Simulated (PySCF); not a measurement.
# SO2: electronic structure in real space

For SO2, the scripts below pull one bond apart with RHF, UHF and CASSCF, compute its lowest excited states and analyse its density (charges, bond critical points, surface potential).

Program: PySCF 2.14.0. Level of theory: levels as typed in each script, gas phase, geometry from GFN2-xTB. These are calculated values, not measurements.

## (1) Starting geometry

SMILES `O=S=O`, 3 atoms, charge 0, spin multiplicity 1.

Bond lengths: O1–S2 1.434 Å, S2–O3 1.434 Å. Angles: O1–S2–O3 116.4°.

Coordinates:

| atom | x (Å) | y (Å) | z (Å) |
| --- | --- | --- | --- |
| O1 | 1.2186 | -0.3781 | 0.0000 |
| S2 | 0.0000 | 0.3781 | 0.0000 |
| O3 | -1.2186 | -0.3781 | 0.0000 |

## (2) Stretching a bond (cc-pvdz)

Input file input.py:

```python
import numpy as np
from pyscf import gto, scf, mcscf

mol = gto.M(atom='''
O      1.21864    -0.37811     0.00000
S      0.00000     0.37811     0.00000
O     -1.21864    -0.37811     0.00000
''', basis='cc-pvdz', charge=0, spin=0, verbose=4)
# stretch the bond between atoms 1 and 2, from long to short, fragments rigid
a, b, move = 0, 1, [1, 2]
xyz = mol.atom_coords(unit='Angstrom')
u = xyz[b] - xyz[a]
r0 = np.linalg.norm(u)
rows, last, dm_u = [], None, None
for r in [4.21, 3.31, 2.71, 2.33, 2.03, 1.81, 1.66, 1.5, 1.38]:
    new = xyz.copy()
    new[move] += u / r0 * (r - r0)
    m = mol.set_geom_(new, unit='Angstrom', inplace=False)
    rhf = scf.RHF(m).density_fit(auxbasis='def2-universal-jkfit').run()
    uhf = scf.UHF(m).density_fit(auxbasis='def2-universal-jkfit').newton()
    if dm_u is None:
        c = rhf.mo_coeff
        h = m.nelectron // 2 - 1
        ca, cb = c.copy(), c.copy()
        ca[:, h], cb[:, h] = (c[:, h] + c[:, h + 1]) / 2**.5, (c[:, h] - c[:, h + 1]) / 2**.5
        dm_u = np.array([x[:, :h + 1] @ x[:, :h + 1].T for x in (ca, cb)])
    uhf.kernel(dm0=dm_u)
    for _ in range(3):
        c, _, stable, _ = uhf.stability(return_status=True)
        if stable:
            break
        uhf.kernel(c, uhf.mo_occ)
    dm_u = uhf.make_rdm1()
    mc = mcscf.CASSCF(rhf, 4, 4)
    mc.natorb = True
    mc.fix_spin_(ss=0)
    guess = mcscf.addons.make_natural_orbitals(uhf)[1] if last is None else mcscf.project_init_guess(mc, last.mo_coeff, last.mol)
    mc.kernel(guess)
    last = mc
    act = slice(mc.ncore, mc.ncore + mc.ncas)
    print('r %.3f  RHF %.6f  UHF %.6f  <S^2> %.3f  CASSCF %.6f  occupations' % (r, rhf.e_tot, uhf.e_tot, uhf.spin_square()[0], mc.e_tot), mc.mo_occ[act].round(4))
    rows.append((new, rhf.e_tot, uhf.e_tot, uhf.spin_square()[0], mc.e_tot, mc.mo_occ[act], mc.mo_coeff[:, act], dm_u[0] - dm_u[1], rhf.converged and uhf.converged and mc.converged))
    np.savez('result.npz', **{k: [row[i] for row in rows] for i, k in enumerate('xyz rhf uhf s2 cas occ c spin ok'.split())})
```

Command:

```bash
$ OMP_NUM_THREADS=1 python input.py
```

## (4) Excited states (PBE/aug-cc-pvdz)

Input file input.py:

```python
import numpy as np
from pyscf import gto, scf, dft, tdscf
from pyscf.scf import atom_ks, atom_hf
from scipy.linalg import block_diag

def solve(mol, dm0=None, hcore=None):
    mf = (dft.UKS if mol.spin else dft.RKS)(mol, xc='pbe')
    mf.grids.level = 3
    mf = mf.density_fit(auxbasis='def2-universal-jkfit')
    mf.conv_tol, mf.max_cycle = 1e-8, 80
    if hcore is not None:
        mf.get_hcore = lambda *args: hcore
    mf.kernel(dm0)
    if not mf.converged:
        mf = mf.newton().run(mf.mo_coeff, mf.mo_occ, max_cycle=30)
    assert mf.converged, 'SCF not converged'
    return mf

mol = gto.M(atom='''
O      1.21864    -0.37811     0.00000
S      0.00000     0.37811     0.00000
O     -1.21864    -0.37811     0.00000
''', basis='aug-cc-pvdz', charge=0, spin=0, verbose=4)
mf = solve(mol)
td = mf.TDDFT()
td.nstates, td.singlet, td.conv_tol = 5, False, 1e-5
td.kernel()
td.analyze()
x, y = np.array([p[0] for p in td.xy]), np.array([p[1] + 0 * p[0] for p in td.xy])
f, mu = np.zeros(len(td.e)), np.zeros((len(td.e), 3))
nto = [td.get_nto(state=i + 1, verbose=4) for i in range(len(td.e))]
# spherically averaged free atoms, for the promolecule
atm = atom_ks.get_atm_nrks(mol, xc='pbe')
pro = block_diag(*[(atm[a[0]][2] * atm[a[0]][3]) @ atm[a[0]][2].T for a in mol._atom])
np.savez('result.npz', e=td.e, f=f, ok=td.converged, w=[n[0] for n in nto], nto=[n[1] for n in nto], x=x, y=y, c=mf.mo_coeff, occ=mf.mo_occ, eps=mf.mo_energy, pro=pro, mu=mu)
```

## (6) Density, bond paths and surface potential (wB97X/def2-svpd)

Input file input.py:

```python
import numpy as np
from pyscf import gto, scf, dft
from pyscf.scf import atom_ks, atom_hf
from scipy.linalg import block_diag

def solve(mol, dm0=None, hcore=None):
    mf = (dft.UKS if mol.spin else dft.RKS)(mol, xc='wb97x')
    mf.grids.level = 3
    mf = mf.density_fit(auxbasis='def2-universal-jkfit')
    mf.conv_tol, mf.max_cycle = 1e-8, 80
    if hcore is not None:
        mf.get_hcore = lambda *args: hcore
    mf.kernel(dm0)
    if not mf.converged:
        mf = mf.newton().run(mf.mo_coeff, mf.mo_occ, max_cycle=30)
    assert mf.converged, 'SCF not converged'
    return mf

mol = gto.M(atom='''
O      1.21864    -0.37811     0.00000
S      0.00000     0.37811     0.00000
O     -1.21864    -0.37811     0.00000
''', basis='def2-svpd', charge=0, spin=0, verbose=4)
mf = solve(mol)
mf.analyze()
# spherically averaged free atoms, for the promolecule
atm = atom_ks.get_atm_nrks(mol, xc='wb97x')
pro = block_diag(*[(atm[a[0]][2] * atm[a[0]][3]) @ atm[a[0]][2].T for a in mol._atom])
np.savez('result.npz', e=mf.e_tot, c=mf.mo_coeff, occ=mf.mo_occ, eps=mf.mo_energy, pro=pro, dip=mf.dip_moment(verbose=0), s2=mf.spin_square()[0])
```

(Steps that only read results are left out.)

Before running it: what results should come out? Wanted: lowest triplet excitation; dipole moment; HOMO, LUMO.

The runs gave:

| quantity | value |
| --- | --- |
| cost of the stretch to 4.2 Å, CASSCF and RHF (cc-pvdz) | 3.5 and 14.9 eV |
| lowest triplet excitation (PBE/aug-cc-pvdz) | 2.94 eV |
| dipole moment (wB97X/def2-svpd) | 1.87 D |
| HOMO, LUMO (wB97X/def2-svpd) | -12.25, -1.43 eV |

What this shows: RHF rises too steeply at long distance, since it keeps both electrons in one orbital and so mixes in ionic fragments. At wB97X/def2-svpd: The highest Hirshfeld charge is on S2 (+0.49 e), the lowest on O1 and O3 (−0.24 e). A measured dipole moment of O2S is 1.633 D (NIST CCCBDB Release 22 (SRD 101), experimental dipoles); the calculated 1.87 D misses it by +0.24 D. The geometry is from GFN2-xTB, and vibration is left out. The geometry was not optimised at these levels.

**Sources of the measured values.**

In its ground state SO$_2$ is a bent molecule with two equivalent, short S–O bonds of multiple-bond character, whose motions are a symmetric stretch $\nu_1$, a bend $\nu_2$ and an antisymmetric stretch $\nu_3$.

For the ground state, FTIR absorption of 1000 µL/L SO$_2$ in SF$_6$ at about atmospheric pressure has its characteristic peak at $1360$ cm$^{-1}$ [2]. The source calls this the symmetrical stretch [2], but the position is that of $\nu_3$; $\nu_1$ lies well below it. The monomer in its stable site in solid argon at 10 K has $\nu_3$ at $1355.0$ cm$^{-1}$ [3], and the small difference may come from the matrix.

Most of the values here are for the excited $\tilde{C}\,^1B_2$ state. Its 0–0 origin, from rotationally resolved UV spectra of earlier work, is $42573.450 \pm 0.004$ cm$^{-1}$ (uncertainties for this state are $2\sigma$) [1]. This origin includes the change in zero-point energy, which puts it roughly 700 cm$^{-1}$ below the difference between the potential minima. The same earlier work gives $\nu_2 = 377.483 \pm 0.004$ cm$^{-1}$, and a Coriolis-deperturbed fit based on earlier data gives $\nu_1 = 960.047 \pm 0.019$ cm$^{-1}$ [1].

IR-UV double resonance fluorescence in a supersonic jet places the $\nu_3$ fundamental at $212.576 \pm 0.006$ cm$^{-1}$ and the deperturbed levels $(0,0,3)$ and $(0,0,5)$ at $890.943 \pm 0.011$ and $1595.795 \pm 0.013$ cm$^{-1}$ [1]. The step from one to three quanta is thus 678 cm$^{-1}$, more than three times the fundamental, so no harmonic ladder describes this mode. Combination levels include $(0,1,1)$ at $582.196 \pm 0.010$ cm$^{-1}$, also deperturbed, and $(1,0,1)$ at $1261.311 \pm 0.007$ cm$^{-1}$ [1].

The effective rotational constants of the $\tilde{C}$ zero-point level, again from earlier work, are $A = 1.15050 \pm 0.00009$, $B = 0.34751 \pm 0.00005$ and $C = 0.26537 \pm 0.00004$ cm$^{-1}$ [1]. With one quantum of $\nu_3$ they become $1.1474 \pm 0.0016$, $0.3444 \pm 0.0005$ and $0.2614 \pm 0.0004$ cm$^{-1}$ [1].

In the absorption band between 190 and 220 nm, trace SO$_2$ in SF$_6$ has a peak at $205.79$ nm, located from the common zero of first-derivative spectra taken with an excimer lamp [4]. It is a single vibronic feature and not a vertical excitation energy.

Double ionisation of an effusive jet by $40.81$ eV photons, followed by electron and ion coincidences, yields O$_2^+$ + S$^+$ with an onset at about $35.3$ eV and peak intensity at about $36.2$ eV [5]. The channel arises from dication states in the region of $^3B_1$, $^1B_1$ and $^1B_2$, and its onset is well above the thermodynamic threshold for ground-state products [5].

Sources

[1] "Observation of b$_2$ symmetry vibrational levels of the SO$_2$ $\tilde{\mbox{C}}$ $^1$B$_2$ state: Vibrational level staggering, Coriolis interactions, and rotation-vibration constants" (2016, arXiv:1604.06817)
[2] "Electrochemical and Infrared Absorption Spectroscopy Detection of SF6 Decomposition Products" (2017, doi:10.3390/s17112627)
[3] "Structure and IR Spectroscopic Properties of HNCO Complexes with SO2 Isolated in Solid Argon" (2021, doi:10.3390/molecules26216441)
[4] "Application of Excimer Lamp in Quantitative Detection of SF6 Decomposition Component SO2" (2021, doi:10.3390/s21248165)
[5] "Abiotic molecular oxygen production -- ionic pathway from sulphur dioxide" (2021, arXiv:2108.12672)

From NIST CCCBDB Release 22 (SRD 101), experimental dipoles, for the gas of O2S: dipole moment 1.633 D.

Cost: 3 timed runs behind this (inputs of 3 atoms) needed 3.5 to 24 s of wall time each, on one thread of Intel Xeon Platinum 8488C (Sapphire Rapids). The hosts were shared, so the times are rough.
